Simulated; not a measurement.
Task: KTaO3 (cubic perovskite, Pm-3m) is relaxed with plane-wave PAW PBE. What lattice parameters of the conventional cell result?

Result: a = 4.024 Å.

Task: Is it a metal or does it have a gap at this level?

Result: A gap of 2.16 eV, indirect.

Measured, for comparison: gap (eV) 3.64 [indirect; temperature not stated; as given in Burak Himmetoglu, Anderson Janotti, Journal of Physics Condensed Matter (2016), arXiv:1601.06205] against 2.16. The calculation is for a static lattice.

Symmetry was held in the PBE relaxation. At this level the phase is dynamically unstable (imaginary phonons). The run is not spin-polarised. Scalar-relativistic: spin–orbit coupling is off unless named, which matters more the heavier the elements.

Potentials: the later of the program's two PAW sets.
